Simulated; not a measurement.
PtS (P4₂/mmc, No. 131) was calculated with r²SCAN0 (plane waves, PAW).

Numerical settings: plane-wave cutoff 520 eV, 8×8×4 k mesh (along the axes of the cell as run), Fermi–Dirac smearing 0.01 eV, scalar-relativistic PAW data made under PBE.

Cell (relaxed with PBEsol):

PtS is taken in the tetragonal space group P4₂/mmc (No. 131), Pearson symbol tP4. Conventional cell: a = b = 3.475 Å, c = 6.067 Å, α = β = γ = 90.00°. Pt on 2c is surrounded by 4 S at 2.306 Å (square planar). S on 2e is coordinated by 4 Pt at 2.306 Å (tetrahedral). (Neighbours: up to the widest gap in distance over summed covalent radii, below 1.35, at either atom; cation-cation and far metal-metal contacts left out.)

Q: Estimate the band gap, smallest direct gap on the k points sampled and Γ–Γ gap that the calculation returns.

A: 
* **band gap**: 2.57 eV (on the SCF k mesh)
* **smallest direct gap on the k points sampled**: 2.81 eV
* **Γ–Γ gap**: 6.89 eV

Measured, for comparison: band gap 0.8 eV (room temperature, not corrected to a static lattice; as tabulated in Setten et al. (2017), arXiv:1709.07349).

Note: cell and atoms aren't relaxed at this level (pressure 0.9 GPa).

Spin–orbit coupling is not included.

The computed numbers hold no vibrational or temperature effects.

Cost on a shared machine: about 4 core-minutes (a rough figure).

The program is a first-principles code.
